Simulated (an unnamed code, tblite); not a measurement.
# How well does each level of theory give the band gap of 1T (CdI2-type) ZrS2?

Reference value: 1.7 eV (measured, temperature not stated, not corrected to a static lattice, fundamental, indirect, our sources range from 1.68 to 1.78; as tabulated in Rybak et al. (2022), arXiv:2210.12074).

| level (code) | value (eV) | cell (Å³/atom) |
|---|---|---|
| GFN2-xTB (tblite) | 0.13 | 24.18 |
| PBE (unnamed code) | 1.13 | 26.42 |
| PBE-D3(BJ) (unnamed code) | 0.66 | 21.81 |
| PBE-D4 (unnamed code) | ___ | 22.37 |
| r²SCAN (unnamed code) | 1.16 | 22.50 |
| PBE0+SOC (unnamed code) | ___ | 22.50 |
| r²SCAN0 (unnamed code) | 2.54 | 22.50 |

Question: Complete the blanks.

Answer: 
- PBE-D4 (unnamed code), value (eV): 0.79
- PBE0+SOC (unnamed code), value (eV): 2.32 (indirect)

Differences against the reference: GFN2-xTB -1.57 eV, PBE -0.57 eV, PBE-D3(BJ) -1.04 eV, PBE-D4 -0.91 eV, r²SCAN -0.54 eV, PBE0+SOC +0.62 eV, r²SCAN0 +0.84 eV.

Leaving aside GFN2-xTB (doubt noted below): Once the reference is moved by up to 0.15 eV (a margin picked here for doubts on the reference and the settings, and for temperature and zero-point motion) and values within 0.03 eV count as equal, the nearest can be r²SCAN (-0.54 eV), PBE (-0.57 eV) or PBE0+SOC (+0.62 eV). By the same margin the farthest can be PBE-D3(BJ) (-1.04 eV) or r²SCAN0 (+0.84 eV). Every ranked level misses the reference by more than 0.3 eV.

Semilocal Kohn–Sham gaps run low as a rule, and all computed gaps are for a static lattice, while measured ones hold electron–phonon shifts unless said otherwise. Levels without +SOC have no spin–orbit coupling; where heavier elements are present it shifts gaps, mostly down, and can invert bands.  GFN2-xTB: the cell has another shape than the first-principles one, perhaps another minimum in the same group. GFN2-xTB: the gap is read on the k mesh or supercell of the run alone and can be too large. GFN2-xTB: the method was fitted mainly to molecules. PBE: for a layered or molecular solid the relaxed cell lies over 5 % above the published volume, where the minimum can be shallow. PBE: the cell comes from a level without a dispersion term, which matters for the spacing of layers, chains or molecules. Values are at the level's own relaxed cell; r²SCAN at the measured cell (atoms relaxed with PBEsol); PBE0+SOC at the measured cell (atoms relaxed with PBEsol); r²SCAN0 at the measured cell (atoms relaxed with PBEsol). Cutoffs and k meshes differ between the levels. The unnamed code's density-functional and Hartree–Fock values are scalar-relativistic unless marked +SOC, with PAW data made under PBE.

Differences are worked out from the printed values.
